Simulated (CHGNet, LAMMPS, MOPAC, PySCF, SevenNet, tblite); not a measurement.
# Ladder of methods for the lattice constant a of rock-salt NaF

Reference value: 4.582 Å (measured, static lattice: zero-point anharmonic expansion removed; as tabulated in Mejia-Rodriguez and Trickey (2018), arXiv:1807.09216).

```csv
level (code),value (Å)
"ionic model catlow1977 (shell model, LAMMPS)",4.567
GFN1-xTB (tblite),4.686
PM6 semi-empirical Hartree-Fock (MOPAC),4.947
CHGNet 0.3.0,4.701
SevenNet-0,4.694
PBE (PySCF),(withheld)
Hartree–Fock (PySCF),(withheld)
```

Question: What belongs in the gaps?

Answer: 
- PBE (PySCF), value (Å): 4.706 ± 0.02
- Hartree–Fock (PySCF), value (Å): 4.610 ± 0.02

Errors against the reference: ionic model catlow1977 -0.33 %, GFN1-xTB +2.27 %, PM6 semi-empirical Hartree-Fock (MOPAC) +7.97 %, CHGNet 0.3.0 +2.60 %, SevenNet-0 +2.44 %, PBE +2.71 %, Hartree–Fock +0.61 %.

Leaving aside ionic model catlow1977 (such potentials are often fitted to it): Of the ranked levels Hartree–Fock (+0.61 %) comes nearest. Farthest off among them: PM6 semi-empirical Hartree-Fock (MOPAC) (+7.97 %). Every level misses the reference by more than 0.3 %. Even the nearest is off by 0.61 %. All 6 levels lie above the reference.

A ± on a computed value is a rough bar: the spread of its extrapolation, a floor set from checks against published values, or a statistical error. GFN1-xTB, PM6 semi-empirical Hartree-Fock (MOPAC): the method was fitted mainly to molecules. GFN1-xTB, PM6 semi-empirical Hartree-Fock (MOPAC): the run uses a supercell at the zone centre in place of a k mesh.

Empirical potentials (ionic model catlow1977) are fitted to chosen data: where that held the value shown, agreement is built in, and what lay outside the fit can be far off. Machine-learned potentials (CHGNet 0.3.0, SevenNet-0) are trained on DFT data: a solid inside that data is no test of them.

Differences are worked out from the printed values.
